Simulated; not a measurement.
A calculation on 1T (CdI2-type) HfS2 returned lattice constant a 3.668 Å, lattice parameter c 5.851 Å, equilibrium volume per atom 22.72 Å³/atom, formation enthalpy -1.605 eV/atom.

For reference: lattice constant a 3.635 Å (measured, temperature not stated, not corrected to a static lattice; as tabulated in Björkman (2014), arXiv:1406.2436); lattice parameter c 5.83 Å (measured, temperature not stated, zero-point anharmonic expansion removed (computed with revB86b-DF2); no thermal correction; as tabulated in Björkman (2014), arXiv:1406.2436).

Problem. Which level of theory produced these numbers?
A) rVV10
B) LDA
C) PBE
D) PBE-D3(BJ)

Solution. A, rVV10

The others give: PBE-D3(BJ) 3.606 Å, 5.769 Å, 21.65 Å³/atom, -1.612 eV/atom; PBE 3.651 Å, 6.822 Å, -1.578 eV/atom (volume not listed); LDA 3.555 Å, 5.679 Å, 20.74 Å³/atom, -1.614 eV/atom.

Unless a cell is named, each level is at its own relaxed cell (LDA 20.74, PBE-D3(BJ) 21.65, rVV10 22.72 Å³/atom).

Caveats: the cell comes from a level without a dispersion term, which matters for the spacing of layers, chains or molecules (PBE, LDA). The program's density-functional and Hartree–Fock values are scalar-relativistic unless marked +SOC, with PAW data made under PBE.
